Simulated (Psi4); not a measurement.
# triplet CHNO at 4 levels

Wanted: a comparison of 4 runs (U-revPBE/def2-TZVPP, UBLYP/def2-TZVPP, UPBE/def2-TZVPP, USVWN5/def2-TZVPP) of triplet CHNO. 

Program for the calculation: Psi4 1.11.

6 further runs of the same task are left out: 6 that didn't finish.

**What is known from experiment.**

Double ionization of gaseous HNCO, studied in an effusive jet by photoelectron–photoelectron coincidence at a photon energy of 40.8 eV, sets in at 32.2 ± 0.2 eV and peaks at 32.8 ± 0.3 eV [1]. The peak is reported as the vertical energy, and is therefore the figure to set beside a calculation at the neutral geometry. With the help of a calculation, the band is assigned to the ³A″ ground state of HNCO²⁺, formed by removing one electron each from the 2a″ and 9a′ orbitals [1]. The vertical triple ionization energy is 65 ± 1 eV, derived from spectral onsets in multi-electron coincidence measurements involving C 1s hole and core–valence states [1].

Infrared bands of the monomer isolated in solid argon at 10 K lie at 3511.5 cm⁻¹ (N–H stretch, in a region containing a Fermi resonance doublet), 770.0 cm⁻¹ (HNC bend) and 573.5 cm⁻¹ (NCO bend) [4]. The antisymmetric NCO stretch is at 2259.0 cm⁻¹ [3][4]. For the N–H stretch, anharmonicity places the observed fundamental well below the harmonic frequency, and the argon matrix lowers it by roughly a further 30 cm⁻¹ from the gas-phase position.

A pure HNCO multilayer on gold at 17 K, examined by reflection–absorption infrared spectroscopy, absorbs at 2240 cm⁻¹ (N=C=O asymmetric stretch) and at 3231, 3362 and 3554 cm⁻¹, all three assigned to N–H stretching [2]. These bands belong to the molecular solid and not to the free molecule; hydrogen bonding probably accounts for the two lower N–H positions. The 3554 cm⁻¹ band lies above that of the argon-isolated monomer, which is unusual for a hydrogen-bonded N–H stretch and makes its assignment doubtful.

Sources

[1] "Double and triple ionization of isocyanic acid" (2019, arXiv:1908.11441)
[2] "Hydrogenation at low temperatures does not always lead to saturation: the case of HNCO" (2015, arXiv:1502.03282)
[3] "Structure and IR Spectroscopic Properties of HNCO Complexes with SO2 Isolated in Solid Argon" (2021, doi:10.3390/molecules26216441)
[4] "Experimental FTIR-MI and Theoretical Studies of Isocyanic Acid Aggregates" (2023, doi:10.3390/molecules28031430)

The runs below aren't set against these values.

**1. The molecule**

CHNO: 4 atoms, total charge 0, spin state triplet. SMILES of the parent species: `N=C=O`. The shape is that of a PBE0-D4/def2-TZVP optimisation. That shape belongs to the parent species and isn't relaxed for this state.

Bond lengths: N1–C2 1.208 Å, C2–O3 1.161 Å, N1–H4 1.004 Å. Angles: N1–C2–O3 173.0°, C2–N1–H4 125.4°.

**2. Energy and forces at U-revPBE/def2-TZVPP (run 1)**

Contents of chno.dat:

```
memory 1600 mb

molecule geom {
  0 3
  N      0.95431169    -0.73850497    -0.79859826
  C     -0.87362039     0.30386796     0.08768329
  O     -2.76240165     1.21925130     0.72452100
  H      2.68152137    -0.78461429    -0.01360603
  units au
  symmetry c1
  no_reorient
  no_com
}

set reference uks
set puream true
set e_convergence 1e-09
set d_convergence 1e-08
set scf_type pk
set dft_radial_points 99
set dft_spherical_points 590
set maxiter 100

result, w = gradient("revpbe/def2-TZVPP", return_wfn=True)
oeprop(w, "MULLIKEN_CHARGES", "LOWDIN_CHARGES", "DIPOLE")
```

Started as:

```sh
psi4 chno.dat chno.out -n 1
```

chno.out:

```text
[...]
  Running in c1 symmetry.
[...]
  Nuclear repulsion =   59.480594072200560
[...]
  Multiplicity = 3
[...]
  Nalpha       = 12
  Nbeta        = 10
[...]
    Number of basis functions: 107
[...]
   @UKS iter   1:  -168.27678614637924    4.39957e-02   6.54412e-03 ADIIS/DIIS
[...]
   @UKS iter  14:  -168.48949653706342   -1.33582e-12   2.64650e-09 DIIS
[...]
   @S^2 Observed:                2.007693528E+00
[...]
    Orbital Energies [Eh]
    ---------------------
    Alpha Occupied:
       1A    -18.841593     2A    -14.080256     3A     -9.975944
       4A     -1.051010     5A     -0.913275     6A     -0.577989
       7A     -0.475303     8A     -0.458633     9A     -0.433577
      10A     -0.339027    11A     -0.321825    12A     -0.051232
    Alpha Virtual:
      13A     -0.013314    14A     -0.008264    15A      0.066596
      16A      0.158153    17A      0.168916    18A      0.192041
      19A      0.247872    20A      0.290951    21A      0.326587
      22A      0.372905    23A      0.385821    24A      0.401925
      25A      0.487492    26A      0.508615    27A      0.511024
[...]
  @UKS Final Energy:  -168.48949653706342
   => Energetics <=
    Nuclear Repulsion Energy =             59.4805940722005602
    One-Electron Energy =                -346.2039690600713016
    Two-Electron Energy =                 139.5004962408457345
    DFT Exchange-Correlation Energy =     -21.2666177900384206
    Empirical Dispersion Energy =           0.0000000000000000
    VV10 Nonlocal Energy =                  0.0000000000000000
    Total Energy =                       -168.4894965370634168
[...]
  -Total Gradient:
     Atom            X                  Y                   Z
    ------   -----------------  -----------------  -----------------
       1       -0.040433111915     0.071608082457     0.103511193349
       2       -0.020374876029    -0.011711124230    -0.030423557761
       3        0.123031627630    -0.055941982278    -0.035105863573
       4       -0.062222795908    -0.003954916002    -0.037981246978
[...]
 Multipole Moments:
 ------------------------------------------------------------------------------------
     Multipole            Electronic (a.u.)      Nuclear  (a.u.)        Total (a.u.)
 ------------------------------------------------------------------------------------
 L = 1.  Multiply by 2.5417464519 to convert [e a0] to [Debye]
 Dipole X            :         18.3117205          -17.9792323            0.3324882
 Dipole Y            :         -5.6631934            5.6230691           -0.0401244
 Dipole Z            :         -0.6214604            0.7184739            0.0970135
 Magnitude           :                                                    0.3486689
[...]
  Mulliken Charges: (a.u.)
   Center  Symbol    Alpha    Beta     Spin     Total
       1     N     3.88723  3.17792  0.70932 -0.06515
       2     C     3.20574  2.71460  0.49114  0.07965
       3     O     4.32752  3.76451  0.56301 -0.09203
       4     H     0.57950  0.34297  0.23653  0.07753
   Total alpha = 12.00000, Total beta = 10.00000, Total charge =  0.00000
  Lowdin Charges: (a.u.)
   Center  Symbol    Alpha    Beta     Spin     Total
       1     N     3.70099  2.97579  0.72520  0.32322
       2     C     3.48856  2.95716  0.53141 -0.44572
[...]
```

Run time: 97 s. Hardware: 1 thread of AMD EPYC, shared host; peak memory 0.59 GiB.

**3. The energy at UBLYP/def2-TZVPP (run 2)**

Contents of chno.xyz:

```xyz
4
CHNO
N      0.505000    -0.390800    -0.422600
C     -0.462300     0.160800     0.046400
O     -1.461800     0.645200     0.383400
H      1.419000    -0.415200    -0.007200
```

Contents of run.py:

```python
import numpy as np
from ase.calculators.psi4 import Psi4
from ase.io import read

mol = read('chno.xyz')
calc = Psi4(atoms=mol, method='blyp', basis='def2-TZVPP', memory='1600MB', num_threads=1, charge=0, multiplicity=3, label='psi4-calc', reference='uks')
calc.psi4.set_options({'puream': True, 'e_convergence': 1e-09, 'd_convergence': 1e-08, 'scf_type': 'pk', 'dft_radial_points': 99, 'dft_spherical_points': 590, 'maxiter': 100})
mol.calc = calc

print(f'energy: {mol.get_potential_energy():.6f} eV')
```

Started as:

```sh
python run.py
```

psi4-calc.dat:

```text
[...]
  Running in c1 symmetry.
[...]
  Nuclear repulsion =   59.480594069378860
[...]
  Multiplicity = 3
[...]
  Nalpha       = 12
  Nbeta        = 10
[...]
    Number of basis functions: 107
[...]
   @UKS iter   1:  -168.26045474343744    8.24231e-02   7.12373e-03 DIIS/ADIIS
[...]
   @UKS iter  14:  -168.50758053167601   -1.64846e-12   4.70810e-09 DIIS
[...]
   @S^2 Observed:                2.007102547E+00
[...]
    Orbital Energies [Eh]
    ---------------------
    Alpha Occupied:
       1A    -18.855029     2A    -14.091471     3A     -9.994668
       4A     -1.043670     5A     -0.905200     6A     -0.574430
       7A     -0.472499     8A     -0.453999     9A     -0.430573
      10A     -0.334019    11A     -0.319542    12A     -0.050333
    Alpha Virtual:
      13A     -0.015100    14A     -0.006918    15A      0.063550
      16A      0.155332    17A      0.165661    18A      0.189081
      19A      0.250420    20A      0.285397    21A      0.320182
      22A      0.365964    23A      0.384412    24A      0.396766
      25A      0.481675    26A      0.501497    27A      0.514350
[...]
  @UKS Final Energy:  -168.50758053167601
   => Energetics <=
    Nuclear Repulsion Energy =             59.4805940693788600
    One-Electron Energy =                -346.2428388031474356
    Two-Electron Energy =                 139.5409006405552077
    DFT Exchange-Correlation Energy =     -21.2862364384626588
    Empirical Dispersion Energy =           0.0000000000000000
    VV10 Nonlocal Energy =                  0.0000000000000000
    Total Energy =                       -168.5075805316760125
[...]
 Multipole Moments:
 ------------------------------------------------------------------------------------
     Multipole            Electronic (a.u.)      Nuclear  (a.u.)        Total (a.u.)
 ------------------------------------------------------------------------------------
 L = 1.  Multiply by 2.5417464519 to convert [e a0] to [Debye]
 Dipole X            :         -1.4141979            1.7679693            0.3537714
 Dipole Y            :          0.4780728           -0.5238936           -0.0458207
 Dipole Z            :          0.1182222           -0.0203745            0.0978477
 Magnitude           :                                                    0.3699026
[...]
```

Standard output:

```text
energy: -4585.324822 eV
```

Run time: 85 s. Hardware: 1 thread of AMD EPYC, shared host; peak memory 0.61 GiB.

Run 3 isn't shown in full; the table further down has it.

**4. Energy and gradient at USVWN5/def2-TZVPP (run 4)**

Contents of job.in:

```
memory 1.6 GB

molecule mol {
  0 3
  N      0.505000    -0.390800    -0.422600
  C     -0.462300     0.160800     0.046400
  O     -1.461800     0.645200     0.383400
  H      1.419000    -0.415200    -0.007200
  units angstrom
  symmetry c1
  no_reorient
  no_com
}

set basis def2-TZVPP
set reference uks
set puream true
set e_convergence 1e-09
set d_convergence 1e-08
set scf_type pk
set dft_radial_points 99
set dft_spherical_points 590
set maxiter 100

energy_value, wavefunction = gradient('scf', dft_functional={"name": "SVWN5", "x_functionals": {"LDA_X": {}}, "c_functionals": {"LDA_C_VWN": {}}}, return_wfn=True)
oeprop(wavefunction, 'QUADRUPOLE', 'MAYER_INDICES', 'DIPOLE')
```

Started as:

```sh
psi4 -n 1 job.in job.out
```

job.out:

```text
[...]
  Running in c1 symmetry.
[...]
  Nuclear repulsion =   59.480594069378874
[...]
  Multiplicity = 3
[...]
  Nalpha       = 12
  Nbeta        = 10
[...]
    Number of basis functions: 107
[...]
   @UKS iter   1:  -166.97290647916725    9.25295e-02   6.87037e-03 ADIIS/DIIS
[...]
   @UKS iter  18:  -167.20527436042966    7.10543e-12   2.19514e-09 DIIS
[...]
   @S^2 Observed:                2.003336412E+00
[...]
    Orbital Energies [Eh]
    ---------------------
    Alpha Occupied:
       1A    -18.693479     2A    -13.952240     3A     -9.872387
       4A     -1.049217     5A     -0.911302     6A     -0.583524
       7A     -0.481935     8A     -0.468671     9A     -0.440740
      10A     -0.344349    11A     -0.329896    12A     -0.053293
    Alpha Virtual:
      13A     -0.022034    14A     -0.019620    15A      0.060308
      16A      0.157223    17A      0.162227    18A      0.187101
      19A      0.246241    20A      0.280173    21A      0.315914
      22A      0.362163    23A      0.380223    24A      0.389816
      25A      0.477021    26A      0.496602    27A      0.499096
[...]
  @UKS Final Energy:  -167.20527436042966
   => Energetics <=
    Nuclear Repulsion Energy =             59.4805940693788742
    One-Electron Energy =                -346.0869339705336643
    Two-Electron Energy =                 139.2967812502764104
    DFT Exchange-Correlation Energy =     -19.8957157095512756
    Empirical Dispersion Energy =           0.0000000000000000
    VV10 Nonlocal Energy =                  0.0000000000000000
    Total Energy =                       -167.2052743604296552
[...]
  -Total Gradient:
     Atom            X                  Y                   Z
    ------   -----------------  -----------------  -----------------
       1       -0.024835877704     0.062089034481     0.094866686194
       2       -0.025335884461    -0.012668016624    -0.034564210524
       3        0.108358296075    -0.046036109580    -0.025328472150
       4       -0.058186872352    -0.003384803397    -0.034973988762
[...]
 Multipole Moments:
 ------------------------------------------------------------------------------------
     Multipole            Electronic (a.u.)      Nuclear  (a.u.)        Total (a.u.)
 ------------------------------------------------------------------------------------
 L = 1.  Multiply by 2.5417464519 to convert [e a0] to [Debye]
 Dipole X            :         18.3907174          -17.9792323            0.4114851
 Dipole Y            :         -5.6839736            5.6230691           -0.0609046
 Dipole Z            :         -0.6179241            0.7184739            0.1005498
 Magnitude           :                                                    0.4279482
 L = 2.  Multiply by 1.3450342976 to convert [e a0^2] to [Debye ang]
 Quadrupole XX       :        -92.7248869           79.1917110          -13.5331759
 Quadrupole XY       :         36.4515839          -35.5745933            0.8769906
[...]
```

Wall time 2.1 min (1 thread of AMD EPYC, shared host); peak memory 0.54 GiB.

**5. The series**

```csv
run,level,task,energy (Eh),dipole moment (D),HOMO energy (eV),⟨S²⟩,wall time
1,U-revPBE/def2-TZVPP,gradient,-168.489497,0.89,-1.39,2.008,97 s
2,UBLYP/def2-TZVPP,energy,-168.507581,0.94,-1.37,2.007,85 s
3,UPBE/def2-TZVPP,gradient,-168.348248,0.93,-1.43,2.007,1.8 min
4,USVWN5/def2-TZVPP,gradient,-167.205274,1.09,-1.45,2.003,2.1 min
```

**6. Results**

| quantity | value |
| --- | --- |
| run 4: total energy | -167.20527 Eh |
| run 4: dipole moment | 1.09 D |
| run 4: HOMO energy (highest over α and β) | -1.45 eV |
| run 4: ⟨S²⟩ | 2.003 |
| run 4: largest force on an atom | 6.193 eV/Å |

**Reading.** The dipole moment (its size) runs from 0.89 D (U-revPBE/def2-TZVPP) to 1.09 D (USVWN5/def2-TZVPP). Totals of different functionals can't be ranked against each other. All runs together took 7 min, the longest 2.1 min.
